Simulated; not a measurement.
In DFT-PBE+D3(BJ) with PAW potentials, C in the graphite structure (P6_3/mmc) relaxes to a = 2.465 Å, c = 6.755 Å. C on 2b has 3 nearest neighbours from 1.42 Å (trigonal planar); C on 2c has 3 nearest neighbours from 1.42 Å (trigonal planar).

Electronic character: no gap, with almost no states at the Fermi level (zero-gap or semimetallic).

An equation-of-state fit gives a bulk modulus of 31.3 GPa. The relaxed-ion elastic constants in GPa are C11 = 1040, C12 = 184, C13 = -7.1, C33 = 30.4, C44 = 3.5.

Measured, for comparison: c (Å) 6.670 [0 K or low temperature; as given in Kristian Berland, Øyvind Borck, Per Hyldgaard, Computer Physics Communications (2010), arXiv:1007.3305] against 6.755; B₀ (GPa) 33.8 [room temperature; as given in Wengen Ouyang, Ido Azuri, Davide Mandelli et al., Journal of Chemical Theory and Computation (2019), arXiv:1912.06187] against 31.3; C11 (GPa) 1110 [temperature not stated; as given in G. Savini, Y.J. Dappe, S. Öberg et al., Carbon (2010), arXiv:1008.3639] against 1040. The calculation is for a static lattice.

Symmetry was held in the PBE+D3(BJ) relaxation. As this level gives no gap, shear constants depend on the k-mesh and smearing (Fermi–Dirac, 0.1 eV here).

Potentials: the later of the program's two PAW sets.
